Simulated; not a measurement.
# CHAl (singlet): wave-function methods side by side at angle C2–Al1–H3 = 180.0°, 6-31G

How much of the correlation energy of CHAl (singlet) does each wave-function method recover here?

Program: an electronic-structure code, Gaussian basis. Level of theory: 6-31G, core rule «outside noble gas», up to 6 orbitals frozen. These are calculated values, not measurements.

To be run: UHF; CCSD(T) on RHF; CCSD(T) on UHF; BCCD(T) on RHF; CISD; CCSDT(Q) on RHF; CCSDT(Q) on UHF; CCSDTQ on RHF; CCSDTQ on UHF; CASSCF and MRCISD+Q, 2 electrons in 2 orbitals; CASSCF and NEVPT2, 2 electrons in 2 orbitals; CASSCF and MRCISD+Q, 8 electrons in 9 orbitals; CASSCF and NEVPT2, 8 electrons in 9 orbitals; Full CI.

16 further runs of the same task are left out: 1 for a mislabelled method, 2 for a known fault of the program, 11 that didn't finish, 2 set aside as unsound or not needed.

## Step 1: The system

The geometry derives from a PBE0/def2-TZVP stationary point (not a proven minimum). One angle is set to the value named; bond lengths are kept.

3 atoms, charge 0, spin multiplicity 1.

Atoms are counted from 1 here; the program's logs count them from 0.

Bond lengths: Al1–C2 1.924 Å, Al1–H3 1.591 Å. Angles: C2–Al1–H3 180.0°.

In the tables R marks a restricted determinant and U an unrestricted one; 'valence' is the active space of 8 electrons in 9 orbitals; 'pair' is the active space of 2 electrons in 2 orbitals; energies count from the table's Hartree-Fock row.

## Step 2: UHF

File in.yaml:

```yaml
crystal:
  periodic: [false, false, false]
  atoms:
    - {symbol: Al, position_ang: [0.000000, 0.000000, 0.110806]}
    - {symbol: C, position_ang: [0.000000, 0.000000, -1.812723]}
    - {symbol: H, position_ang: [0.000000, 0.000000, 1.701917]}
basis:
  gaussian: {orbitals: 6-31G}
magnetization: {spin_polarized: true, initial_magnetization: 0}
hamiltonian: {xc: hf}
output: {orbitals: {seedname: orbitals}}
```

Run with:

```sh
$ dft run in.yaml --threads 1 --pin off --events-out ev --progress --plain --max-ram 2393MiB
```

What it wrote:

```text
Functional definition: HF
  name "HF"
  cite "Fock, Z. Phys. 61, 126 (1930) doi:10.1007/BF01340294"
  parent pbe
  exchange = exact_x
  correlation = 0
297 factors; integrals over basis functions are off by at most 1.3e-4 eV
mean field evaluation 1: about -7620.2184 eV, gradient 8.1e0 eV
mean field evaluation 2: about -7620.2194 eV, gradient 8.1e0 eV
mean field evaluation 4: about -7620.8558 eV, gradient 1.3e0 eV
mean field evaluation 8: about -7620.8994 eV, gradient 9.2e-3 eV
mean field evaluation 16: about -7621.0107 eV, gradient 8.2e-1 eV
mean field evaluation 32: about -7621.7042 eV, gradient 5.9e-1 eV
mean field evaluation 64: about -7621.3330 eV, gradient 9.4e-1 eV
mean field evaluation 96: about -7621.8361 eV, gradient 1.2e-1 eV
mean field evaluation 128: about -7621.7202 eV, gradient 6.4e-1 eV
mean field evaluation 160: about -7621.8399 eV, gradient 2.6e-1 eV
mean field evaluation 192: about -7620.8611 eV, gradient 3.0e0 eV
mean field evaluation 224: about -7607.7221 eV, gradient 2.2e1 eV
mean field evaluation 256: about -7620.7793 eV, gradient 4.9e-1 eV
mean field evaluation 288: about -7619.8056 eV, gradient 5.9e0 eV
mean field evaluation 320: about -7620.0205 eV, gradient 8.7e0 eV
mean field evaluation 352: about -7621.8177 eV, gradient 1.8e-1 eV
mean field -7621.84487255 eV, -280.0976327943 hartree, gradient 3.3e-6 eV, S^2 1.000001; 14 other end points of the search recorded, 0 dependent functions left out
reference -7621.84487255 eV, -280.0976327943 hartree; 10, 10 occupied and 14, 14 virtual orbitals, 297 factors
Total energy: -7621.84487255 eV, -280.0976327943 hartree
```

Run time: 0.69 s. Hardware: 1 thread of Arm Neoverse V2, shared host.

From the report: ⟨S²⟩ of the determinant 1.000 (pure singlet: 0.00). The determinant is far from a pure spin state, so its energy mixes those of several spin states (harmless only where they are near-degenerate, as at dissociation).

The unrestricted solution breaks the spin symmetry, so the restricted determinant is unstable here.

## Step 3: CCSD(T) on RHF

in.yaml: that of step 2 with these lines changed.

```diff
@@ -8,4 +8,3 @@
   gaussian: {orbitals: 6-31G}
-magnetization: {spin_polarized: true, initial_magnetization: 0}
-hamiltonian: {xc: hf}
-output: {orbitals: {seedname: orbitals}}
+magnetization: {spin_polarized: false}
+correlation: {method: ccsd_t, electrons: outside_noble_gas}
```

Same command.

What it wrote (excerpt; [...] marks lines left out):

```text
Functional definition: HF
  name "HF"
  cite "Fock, Z. Phys. 61, 126 (1930) doi:10.1007/BF01340294"
  parent pbe
[...]
297 factors; integrals over basis functions are off by at most 1.3e-4 eV
[...]
mean field -7620.89943144 eV, -280.0628884744 hartree, gradient 3.4e-6 eV, S^2 0.000000; 5 other end points of the search recorded, 0 dependent functions left out; unrestricted orbitals would lower it
determinant -7620.89943144 eV, -280.0628884744 hartree, with singles and doubles -7624.71258204 eV, -280.2030191740 hartree
determinant -7617.85160281 eV, -279.9508828381 hartree, with singles and doubles -7622.29498139 eV, -280.1141739891 hartree
6 core orbitals not correlated: weight in the atoms' cores, before any rotation towards them, 1.000 or more for the frozen orbitals, at most 0.000 for the correlated occupied ones
reference -7620.89943144 eV, -280.0628884744 hartree; 4, 4 occupied and 14, 14 virtual orbitals, 297 factors
second order -3.05229118 eV of doubles, -0.00000000 eV of singles
cycle   1  -3.81330026 eV  change   -1.5e-4 eV  update   3.0e-3
[...]
cycle  12  -3.81519339 eV  change   -9.0e-7 eV  update   2.9e-6
perturbative correction -0.17512550 eV, -0.0064357434 hartree
Total energy: -7624.88975033 eV, -280.2095299888 hartree
```

Run time: 0.36 s. Hardware: 1 thread of Arm Neoverse V2, shared host.

From the report: correlation -3.9903 eV; T1 0.031; largest double amplitude 0.18.

## Step 4: CCSD(T) on UHF

in.yaml: that of step 3 with these lines changed.

```diff
@@ -8,3 +8,3 @@
   gaussian: {orbitals: 6-31G}
-magnetization: {spin_polarized: false}
+magnetization: {spin_polarized: true, initial_magnetization: 0}
 correlation: {method: ccsd_t, electrons: outside_noble_gas}
```

Same command.

What it wrote (excerpt; [...] marks lines left out):

```text
Functional definition: HF
  name "HF"
  cite "Fock, Z. Phys. 61, 126 (1930) doi:10.1007/BF01340294"
  parent pbe
[...]
297 factors; integrals over basis functions are off by at most 1.3e-4 eV
[...]
mean field -7621.84487255 eV, -280.0976327943 hartree, gradient 2.3e-6 eV, S^2 1.000001; 39 other end points of the search recorded, 0 dependent functions left out
determinant -7621.84487255 eV, -280.0976327943 hartree, with singles and doubles -7625.20800917 eV, -280.2212257854 hartree
determinant -7621.66653466 eV, -280.0910789975 hartree, with singles and doubles -7624.86629556 eV, -280.2086680419 hartree
determinant -7621.35836102 eV, -280.0797538251 hartree, with singles and doubles -7624.89448988 eV, -280.2097041640 hartree
determinant -7621.17990769 eV, -280.0731957865 hartree, with singles and doubles -7624.69008530 eV, -280.2021924341 hartree
[...]
determinant -7621.35836102 eV, -280.0797538251 hartree, with singles and doubles -7624.94250433 eV, -280.2114686623 hartree
determinant -7621.17990769 eV, -280.0731957865 hartree, with singles and doubles -7624.71942361 eV, -280.2032705972 hartree
determinant -7620.89943144 eV, -280.0628884744 hartree, with singles and doubles -7624.71462546 eV, -280.2030942686 hartree
6 core orbitals not correlated: weight in the atoms' cores, before any rotation towards them, 1.000 or more for the frozen orbitals, at most 0.000 for the correlated occupied ones
reference -7621.84487255 eV, -280.0976327943 hartree; 4, 4 occupied and 14, 14 virtual orbitals, 297 factors
second order -2.66137314 eV of doubles, -0.00000000 eV of singles
cycle   1  -3.41542315 eV  change    7.9e-8 eV  update   4.5e-6
perturbative correction -0.23319071 eV, -0.0085696004 hartree
WARN: the results are in doubt because among natural orbitals full CI differs from the method by +0.570 eV
Total energy: -7625.49348641 eV, -280.2317168805 hartree
In doubt: among natural orbitals full CI differs from the method by +0.570 eV
```

Run time: 5.5 s. Hardware: 1 thread of Arm Neoverse V2, shared host.

From the report: ⟨S²⟩ of the determinant 1.000 (pure singlet: 0.00); correlation -3.6486 eV; T1 0.038; largest double amplitude 0.14. The determinant is far from a pure spin state, so its energy mixes those of several spin states (harmless only where they are near-degenerate, as at dissociation). The program marks this result as in doubt; its last lines say why.

## Step 5: BCCD(T) on RHF

in.yaml: that of step 4 with these lines changed.

```diff
@@ -8,3 +8,3 @@
   gaussian: {orbitals: 6-31G}
-magnetization: {spin_polarized: true, initial_magnetization: 0}
-correlation: {method: ccsd_t, electrons: outside_noble_gas}
+magnetization: {spin_polarized: false}
+correlation: {method: bccd_t, electrons: outside_noble_gas}
```

The command is unchanged.

What it wrote (excerpt; [...] marks lines left out):

```text
Functional definition: HF
  name "HF"
  cite "Fock, Z. Phys. 61, 126 (1930) doi:10.1007/BF01340294"
  parent pbe
[...]
297 factors; integrals over basis functions are off by at most 1.3e-4 eV
[...]
mean field -7620.89943144 eV, -280.0628884744 hartree, gradient 3.4e-6 eV, S^2 0.000000; 5 other end points of the search recorded, 0 dependent functions left out; unrestricted orbitals would lower it
determinant -7620.89943144 eV, -280.0628884744 hartree, with singles and doubles -7624.71258204 eV, -280.2030191740 hartree
determinant -7617.85160281 eV, -279.9508828381 hartree, with singles and doubles -7622.29498139 eV, -280.1141739891 hartree
6 core orbitals not correlated: weight in the atoms' cores, before any rotation towards them, 1.000 or more for the frozen orbitals, at most 0.000 for the correlated occupied ones
reference -7620.89943144 eV, -280.0628884744 hartree; 4, 4 occupied and 14, 14 virtual orbitals, 297 factors
second order -3.05229118 eV of doubles, -0.00000000 eV of singles
cycle   1  -3.78633801 eV  change    2.7e-2 eV  update   2.9e-2
[...]
cycle  13  -3.78882014 eV  change    1.9e-6 eV  update   9.9e-6
perturbative correction -0.19371340 eV, -0.0071188360 hartree
Total energy: -7624.88196498 eV, -280.2092438824 hartree
```

It took 0.42 s on 1 thread of Arm Neoverse V2, shared host.

From the report: correlation -3.9825 eV; largest double amplitude 0.18.

## Step 6: CISD

in.yaml: that of step 5 with these lines changed.

```diff
@@ -8,3 +8,2 @@
   gaussian: {orbitals: 6-31G}
-magnetization: {spin_polarized: false}
-correlation: {method: bccd_t, electrons: outside_noble_gas}
+correlation: {active_space: {ras: {orbitals: [4, 0, 14], electrons: 8, max_holes: 2, max_particles: 2}, fixed_orbitals: true}}
```

Launched as before.

What it wrote:

```text
Functional definition: HF
  name "HF"
  cite "Fock, Z. Phys. 61, 126 (1930) doi:10.1007/BF01340294"
  parent pbe
  exchange = exact_x
  correlation = 0
297 factors; integrals over basis functions are off by at most 1.3e-4 eV
mean field evaluation 1: about -7620.2184 eV, gradient 1.1e1 eV
mean field evaluation 2: about -7620.2194 eV, gradient 1.1e1 eV
mean field evaluation 4: about -7620.8558 eV, gradient 1.8e0 eV
mean field evaluation 8: about -7620.8993 eV, gradient 8.8e-2 eV
mean field evaluation 16: about -7620.7285 eV, gradient 3.1e0 eV
mean field evaluation 32: about -7617.8516 eV, gradient 2.5e-3 eV
mean field evaluation 64: about -7606.9499 eV, gradient 1.3e1 eV
mean field -7620.89943144 eV, -280.0628884744 hartree, gradient 3.4e-6 eV, S^2 0.000000; 5 other end points of the search recorded, 0 dependent functions left out
reference -7620.89943144 eV, -280.0628884744 hartree; 10, 10 occupied and 14, 14 virtual orbitals, 297 factors
state -7624.42203077 eV, -280.1923416121 hartree
Total energy: -7624.42203077 eV, -280.1923416121 hartree
```

Wall time 0.39 s (1 thread of Arm Neoverse V2, shared host).

From the report: 1,347 determinants.

## Step 7: CCSDT(Q) on RHF

in.yaml: that of step 6 with these lines changed.

```diff
@@ -8,2 +8,3 @@
   gaussian: {orbitals: 6-31G}
-correlation: {active_space: {ras: {orbitals: [4, 0, 14], electrons: 8, max_holes: 2, max_particles: 2}, fixed_orbitals: true}}
+magnetization: {spin_polarized: false}
+correlation: {method: ccsdt_q, electrons: outside_noble_gas}
```

Same command.

What it wrote (excerpt; [...] marks lines left out):

```text
Functional definition: HF
  name "HF"
  cite "Fock, Z. Phys. 61, 126 (1930) doi:10.1007/BF01340294"
  parent pbe
[...]
501 factors; integrals over basis functions are off by at most 1.2e-7 eV
[...]
mean field -7620.89951820 eV, -280.0628916627 hartree, gradient 3.6e-6 eV, S^2 0.000000; 5 other end points of the search recorded, 0 dependent functions left out; unrestricted orbitals would lower it
determinant -7620.89951820 eV, -280.0628916627 hartree, with singles and doubles -7624.71268436 eV, -280.2030229342 hartree
determinant -7617.85172124 eV, -279.9508871901 hartree, with singles and doubles -7622.29512013 eV, -280.1141790877 hartree
6 core orbitals not correlated: weight in the atoms' cores, before any rotation towards them, 1.000 or more for the frozen orbitals, at most 0.000 for the correlated occupied ones
reference -7620.89951820 eV, -280.0628916627 hartree; 4, 4 occupied and 14, 14 virtual orbitals, 501 factors
second order -3.05231900 eV of doubles, -0.00000000 eV of singles
cycle   1  -3.39350460 eV  change   -3.4e-1 eV  update   1.2e-1
[...]
cycle  36  -4.03175110 eV  change   -6.4e-7 eV  update   5.0e-7
perturbative correction -0.04467488 eV, -0.0016417717 hartree
Total energy: -7624.97594418 eV, -280.2126975544 hartree
```

Run time: 0.99 s. Hardware: 1 thread of Arm Neoverse V2, shared host.

From the report: correlation -4.0764 eV; T1 0.029; largest double amplitude 0.29.

## Step 8: CCSDT(Q) on UHF

in.yaml: that of step 7 with these lines changed.

```diff
@@ -8,3 +8,3 @@
   gaussian: {orbitals: 6-31G}
-magnetization: {spin_polarized: false}
+magnetization: {spin_polarized: true, initial_magnetization: 0}
 correlation: {method: ccsdt_q, electrons: outside_noble_gas}
```

The command is unchanged.

What it wrote (excerpt; [...] marks lines left out):

```text
Functional definition: HF
  name "HF"
  cite "Fock, Z. Phys. 61, 126 (1930) doi:10.1007/BF01340294"
  parent pbe
[...]
501 factors; integrals over basis functions are off by at most 1.2e-7 eV
[...]
mean field -7621.84497190 eV, -280.0976364452 hartree, gradient 2.1e-6 eV, S^2 1.000001; 39 other end points of the search recorded, 0 dependent functions left out
determinant -7621.84497190 eV, -280.0976364452 hartree, with singles and doubles -7625.20812211 eV, -280.2212299359 hartree
determinant -7621.66664199 eV, -280.0910829420 hartree, with singles and doubles -7624.86639939 eV, -280.2086718575 hartree
determinant -7621.35845950 eV, -280.0797574445 hartree, with singles and doubles -7624.89459805 eV, -280.2097081393 hartree
determinant -7621.18000517 eV, -280.0731993686 hartree, with singles and doubles -7624.69018771 eV, -280.2021961977 hartree
[...]
determinant -7621.18000517 eV, -280.0731993686 hartree, with singles and doubles -7624.71952797 eV, -280.2032744325 hartree
determinant -7620.89951820 eV, -280.0628916627 hartree, with singles and doubles -7624.71472732 eV, -280.2030980117 hartree
6 core orbitals not correlated: weight in the atoms' cores, before any rotation towards them, 1.000 or more for the frozen orbitals, at most 0.000 for the correlated occupied ones
reference -7621.84497190 eV, -280.0976364452 hartree; 4, 4 occupied and 14, 14 virtual orbitals, 501 factors
second order -2.66139576 eV of doubles, -0.00000000 eV of singles
cycle   1  -2.98410612 eV  change   -3.2e-1 eV  update   1.2e-1
[...]
cycle  32  -3.87399177 eV  change   -2.1e-7 eV  update   8.3e-8
perturbative correction -0.08114052 eV, -0.0029818590 hartree
WARN: the results are in doubt because among natural orbitals full CI differs from the method by +0.790 eV
Total energy: -7625.80010419 eV, -280.2429848759 hartree
In doubt: among natural orbitals full CI differs from the method by +0.790 eV
```

It took 8.5 s on 1 thread of Arm Neoverse V2, shared host.

From the report: ⟨S²⟩ of the determinant 1.000 (pure singlet: 0.00); correlation -3.9551 eV; T1 0.031; largest double amplitude 0.51. The determinant is far from a pure spin state, so its energy mixes those of several spin states (harmless only where they are near-degenerate, as at dissociation). The program marks this result as in doubt; its last lines say why.

## Step 9: CCSDTQ on RHF

in.yaml: that of step 8 with these lines changed.

```diff
@@ -8,3 +8,3 @@
   gaussian: {orbitals: 6-31G}
-magnetization: {spin_polarized: true, initial_magnetization: 0}
-correlation: {method: ccsdt_q, electrons: outside_noble_gas}
+magnetization: {spin_polarized: false}
+correlation: {method: ccsdtq, electrons: outside_noble_gas}
```

Same command.

What it wrote (excerpt; [...] marks lines left out):

```text
Functional definition: HF
  name "HF"
  cite "Fock, Z. Phys. 61, 126 (1930) doi:10.1007/BF01340294"
  parent pbe
[...]
501 factors; integrals over basis functions are off by at most 1.2e-7 eV
[...]
mean field -7620.89951820 eV, -280.0628916627 hartree, gradient 3.6e-6 eV, S^2 0.000000; 5 other end points of the search recorded, 0 dependent functions left out; unrestricted orbitals would lower it
determinant -7620.89951820 eV, -280.0628916627 hartree, with singles and doubles -7624.71268436 eV, -280.2030229342 hartree
determinant -7617.85172124 eV, -279.9508871901 hartree, with singles and doubles -7622.29512013 eV, -280.1141790877 hartree
6 core orbitals not correlated: weight in the atoms' cores, before any rotation towards them, 1.000 or more for the frozen orbitals, at most 0.000 for the correlated occupied ones
reference -7620.89951820 eV, -280.0628916627 hartree; 4, 4 occupied and 14, 14 virtual orbitals, 501 factors
second order -3.05231900 eV of doubles, -0.00000000 eV of singles
cycle   1  -3.39350452 eV  change   -3.4e-1 eV  update   1.2e-1
[...]
cycle  39  -4.10510941 eV  change   -5.6e-7 eV  update   6.5e-7
WARN: these amplitudes may be one of several solutions (largest doubles amplitude 0.74, level shift 0.00 eV)
Total energy: -7625.00462761 eV, -280.2137516508 hartree
```

It took 7 s on 1 thread of Arm Neoverse V2, shared host.

From the report: correlation -4.1051 eV; T1 0.028; largest double amplitude 0.74. The report flags that the cluster equations may have other roots.

## Step 10: CCSDTQ on UHF

in.yaml: that of step 9 with these lines changed.

```diff
@@ -8,3 +8,3 @@
   gaussian: {orbitals: 6-31G}
-magnetization: {spin_polarized: false}
+magnetization: {spin_polarized: true, initial_magnetization: 0}
 correlation: {method: ccsdtq, electrons: outside_noble_gas}
```

The command is unchanged.

What it wrote (excerpt; [...] marks lines left out):

```text
Functional definition: HF
  name "HF"
  cite "Fock, Z. Phys. 61, 126 (1930) doi:10.1007/BF01340294"
  parent pbe
[...]
501 factors; integrals over basis functions are off by at most 1.2e-7 eV
[...]
mean field -7621.84497190 eV, -280.0976364452 hartree, gradient 2.1e-6 eV, S^2 1.000001; 39 other end points of the search recorded, 0 dependent functions left out
determinant -7621.84497190 eV, -280.0976364452 hartree, with singles and doubles -7625.20812211 eV, -280.2212299359 hartree
determinant -7621.66664199 eV, -280.0910829420 hartree, with singles and doubles -7624.86639939 eV, -280.2086718575 hartree
determinant -7621.35845950 eV, -280.0797574445 hartree, with singles and doubles -7624.89459805 eV, -280.2097081393 hartree
determinant -7621.18000517 eV, -280.0731993686 hartree, with singles and doubles -7624.69018771 eV, -280.2021961977 hartree
[...]
determinant -7621.35845950 eV, -280.0797574445 hartree, with singles and doubles -7624.94261515 eV, -280.2114727350 hartree
determinant -7621.18000517 eV, -280.0731993686 hartree, with singles and doubles -7624.71952797 eV, -280.2032744325 hartree
determinant -7620.89951820 eV, -280.0628916627 hartree, with singles and doubles -7624.71472732 eV, -280.2030980117 hartree
6 core orbitals not correlated: weight in the atoms' cores, before any rotation towards them, 1.000 or more for the frozen orbitals, at most 0.000 for the correlated occupied ones
reference -7621.84497190 eV, -280.0976364452 hartree; 4, 4 occupied and 14, 14 virtual orbitals, 501 factors
second order -2.66139576 eV of doubles, -0.00000000 eV of singles
cycle   1  -2.98410612 eV  change   -3.2e-1 eV  update   1.2e-1
[...]
cycle  33  -3.94310923 eV  change   -1.9e-7 eV  update   2.3e-7
WARN: the results are in doubt because among natural orbitals full CI differs from the method by +0.789 eV
Total energy: -7625.78808113 eV, -280.2425430366 hartree
In doubt: among natural orbitals full CI differs from the method by +0.789 eV
```

Wall time 35 s (1 thread of Arm Neoverse V2, shared host).

From the report: ⟨S²⟩ of the determinant 1.000 (pure singlet: 0.00); correlation -3.9431 eV; T1 0.030; largest double amplitude 0.59. The determinant is far from a pure spin state, so its energy mixes those of several spin states (harmless only where they are near-degenerate, as at dissociation). The program marks this result as in doubt; its last lines say why.

[end of part 1 of 2]
